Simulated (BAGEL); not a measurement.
# S2O (SMILES O=S=S): HF/6-31G(d) (density fitting with cc-pvqz-jkfit, spherical functions)

Aim: the energy change on altering one bond length of S2O at HF/6-31G* (density fitting with cc-pvqz-jkfit, spherical functions), from 2 runs. 

Program for the calculation: BAGEL 1.2.2.

2 further runs of the same task are left out: 2 that didn't finish. Runs told in other sessions of the task aren't counted.

**Measured values to compare with.**

NIST CCCBDB quotes, for the gas: dipole moment 1.47 D.

The results are compared with them further down.

## (1) The molecule

S2O has 3 atoms, charge 0, and is taken as a singlet. As SMILES, `O=S=S`. The shape is that of a PBE0-D4/def2-TZVP optimisation.

Bond lengths: O1–S2 1.453 Å, S2–S3 1.880 Å. Angles: O1–S2–S3 117.8°.

## (2) A single-point energy at HF/6-31G(d) (density fitting with cc-pvqz-jkfit, spherical functions)

calc.json reads:

```json
{ "bagel": [

{
  "title": "molecule",
  "basis": "6-31gs.json",
  "df_basis": "cc-pvqz-jkfit",
  "angstrom": "true",
  "geometry": [
    { "atom": "O", "xyz": [       0.451630,       1.204020,       0.493170 ] },
    { "atom": "S", "xyz": [       0.529120,      -0.205510,       0.148940 ] },
    { "atom": "S", "xyz": [      -0.980740,      -0.998510,      -0.642110 ] }
  ]
},

{
  "title": "hf"
},

{
  "title": "print",
  "file": "orbitals.molden",
  "orbitals": "true"
}

]}
```

The basis set 6-31G* is read from a file made from the Basis Set Exchange's data (not shown).

The run is started by

```console
BAGEL_NUM_THREADS=1 BAGEL calc.json > calc.out
```

Output:

```text
* using 1 threads per process

  ===============================================================
  ===============================================================

  *** Geometry ***

  { "atom" : "O", "xyz" : [      0.853457,      2.275268,      0.931956 ] },
  { "atom" : "S", "xyz" : [      0.999892,     -0.388358,      0.281456 ] },
  { "atom" : "S", "xyz" : [     -1.853330,     -1.886910,     -1.213412 ] },

  Number of auxiliary basis functions:      402

  Since a DF basis is specified, we compute 2- and 3-index integrals:
    o Being stored without compression. Storage requirement is 0.008 GB

  Number of basis functions:       50
  Number of electrons      :       40

    * METHOD: MOLECULE                             0.13

  *** RHF ***

  === Nuclear Repulsion ===
   142.3417242412

      * DIIS with orbital gradients will be used.

  === RHF iteration (6-31gs.json) ===
      0       -869.59694908          0.02969083           0.02
      1       -869.57881316          0.03236636           0.02
      2       -869.79888858          0.00271322           0.02
      3       -869.80143151          0.00156007           0.02
      4       -869.80245000          0.00030441           0.02
      5       -869.80254886          0.00013016           0.02
      6       -869.80257447          0.00006627           0.02
      7       -869.80258264          0.00002758           0.02
      8       -869.80258379          0.00001902           0.02
      9       -869.80258417          0.00000729           0.02
     10       -869.80258421          0.00000271           0.02
     11       -869.80258422          0.00000107           0.02
     12       -869.80258422          0.00000041           0.02
     13       -869.80258422          0.00000019           0.02
     14       -869.80258422          0.00000010           0.02
     15       -869.80258422          0.00000007           0.02
     16       -869.80258422          0.00000003           0.02
     17       -869.80258422          0.00000001           0.02
    * SCF iteration converged.

    * Permanent dipole moment:
           (   -0.427465,     0.638182,     0.004963) a.u.

    * METHOD: HF                                   0.47

    * METHOD: PRINT                                0.01

  ===============================================================
```

Run time: 0.73 s. Hardware: 1 thread of Arm Neoverse V1, shared host.

## (3) The distorted shape at the same level

calc.json reads:

```json
{ "bagel": [

{
  "title": "molecule",
  "basis": "6-31gs.json",
  "df_basis": "cc-pvqz-jkfit",
  "angstrom": "true",
  "geometry": [
    { "atom": "O", "xyz": [    0.412887,    1.908753,    0.665277 ] },
    { "atom": "S", "xyz": [    0.529120,   -0.205510,    0.148940 ] },
    { "atom": "S", "xyz": [   -0.980740,   -0.998510,   -0.642110 ] }
  ]
},
{
  "title": "hf"
},
{
  "title": "print",
  "file": "orbitals.molden",
  "orbitals": "true"
}

]}
```

The basis set 6-31G* is read from a file made from the Basis Set Exchange's data (not shown).

The run is started by

```console
BAGEL_NUM_THREADS=1 BAGEL calc.json > calc.out
```

Output:

```text
* using 1 threads per process

  ===============================================================
  ===============================================================

  *** Geometry ***

  { "atom" : "O", "xyz" : [      0.780243,      3.607020,      1.257191 ] },
  { "atom" : "S", "xyz" : [      0.999892,     -0.388358,      0.281456 ] },
  { "atom" : "S", "xyz" : [     -1.853330,     -1.886910,     -1.213412 ] },

  Number of auxiliary basis functions:      402

  Since a DF basis is specified, we compute 2- and 3-index integrals:
    o Being stored without compression. Storage requirement is 0.008 GB

  Number of basis functions:       50
  Number of electrons      :       40

    * METHOD: MOLECULE                             0.13

  *** RHF ***

  === Nuclear Repulsion ===
   122.6068377662

      * DIIS with orbital gradients will be used.

  === RHF iteration (6-31gs.json) ===
      0       -868.84264236          0.04153281           0.02
      1       -863.06505040          0.08519768           0.02
      2       -869.13109421          0.03244749           0.02
      3       -869.35638946          0.02685821           0.02
      4       -869.43183062          0.02329522           0.02
      5       -869.49434968          0.02044290           0.02
      6       -869.56556307          0.01528035           0.02
      7       -869.65073293          0.00218436           0.02
      8       -869.65388739          0.00077737           0.02
      9       -869.65459742          0.00030850           0.02
     10       -869.65474778          0.00013215           0.02
     11       -869.65477166          0.00006092           0.02
     12       -869.65477607          0.00002808           0.02
     13       -869.65477662          0.00001749           0.02
     14       -869.65477707          0.00001240           0.02
     15       -869.65477736          0.00000991           0.03
     16       -869.65477768          0.00000689           0.03
     17       -869.65477787          0.00000411           0.03
     18       -869.65477792          0.00000178           0.03
     19       -869.65477793          0.00000083           0.03
     20       -869.65477793          0.00000041           0.03
     21       -869.65477793          0.00000022           0.03
     22       -869.65477793          0.00000012           0.02
     23       -869.65477793          0.00000008           0.02
     24       -869.65477793          0.00000007           0.02
     25       -869.65477793          0.00000006           0.02
     26       -869.65477793          0.00000005           0.02
     27       -869.65477793          0.00000003           0.02
     28       -869.65477793          0.00000002           0.02
     29       -869.65477793          0.00000001           0.02
    * SCF iteration converged.

    * Permanent dipole moment:
           (    0.159847,     1.114698,     0.357263) a.u.

    * METHOD: HF                                   0.77

    * METHOD: PRINT                                0.01

  ===============================================================
```

Run time: 1 s. Hardware: 1 thread of Arm Neoverse V1, shared host.

## (4) What came out

Level: HF/6-31G* (density fitting with cc-pvqz-jkfit, spherical functions).

```
                                                         quantity          value
                                        first shape: total energy  -869.80258 Eh
                                       first shape: dipole moment         1.95 D
                                         first shape: HOMO energy      -10.97 eV
                                         first shape: LUMO energy       -0.78 eV
                                       first shape: HOMO–LUMO gap       10.19 eV
                                    distorted shape: total energy  -869.65478 Eh
                                   distorted shape: dipole moment         3.00 D
                                     distorted shape: HOMO energy      -10.10 eV
                                     distorted shape: LUMO energy       -2.07 eV
                                   distorted shape: HOMO–LUMO gap        8.03 eV
energy change with the O1–S2 bond stretched from 1.453 to 2.180 Å       4.022 eV
```

What this shows: With the O1–S2 bond stretched from 1.453 to 2.180 Å the energy rises by 4.02 eV (93 kcal/mol). The first shape isn't relaxed at this level, so the change isn't measured from a minimum. A restricted reference can't describe the breaking bond well at this length. Experiment gives 1.47 D for the dipole moment (NIST CCCBDB), so the computed value is 0.48 D (33 %) too high.
